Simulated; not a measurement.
With plane-wave PAW r²SCAN+D4, WSe2 in the hexagonal phase (P6_3/mmc; W on 2c, Se on 4f) relaxes to a = 3.303 Å, c = 13.227 Å. W has 6 nearest neighbours from 2.53 Å (trigonal prismatic); Se has 3 nearest neighbours from 2.53 Å (trigonal pyramidal). Its formation energy from the elements is -0.62 eV/atom, with no fitted shifts.

It is gapped at this level: 1.17 eV (indirect). The valence maximum lies at Γ and the conduction minimum on the K–Γ line, 46 % of the way from K (6 equivalent valleys). Gap from r²SCAN+D4 with spin–orbit coupling: 1.09 eV. Electrons at the band edge weigh 0.47, 0.47, 0.58 mₑ (principal values). The hole mass is 0.80, 0.80, 0.95 mₑ (principal values).

The bulk modulus is 34.6 GPa.

Measured, for comparison: gap (eV) 1.20 [bulk 2H; room temperature; as given in Carlos M. O. Bastos, Rafael Besse, Juarez L. F. Da Silva et al., Physical Review Materials (2019), arXiv:1903.08112] against 1.17 (1.09 with spin–orbit coupling); a (Å) 3.282 [room temperature; 300 K; as given in arXiv:1605.07067] against 3.303; c (Å) 12.960 [room temperature; 300 K; as given in arXiv:1605.07067] against 13.227. The calculation is for a static lattice.

Symmetry was held in the r²SCAN+D4 relaxation. The run is not spin-polarised. The references are the lowest solids computed at this level, not always the standard phases. Spin–orbit coupling is left out wherever it is not named.

Potentials: the later of the program's two PAW sets.
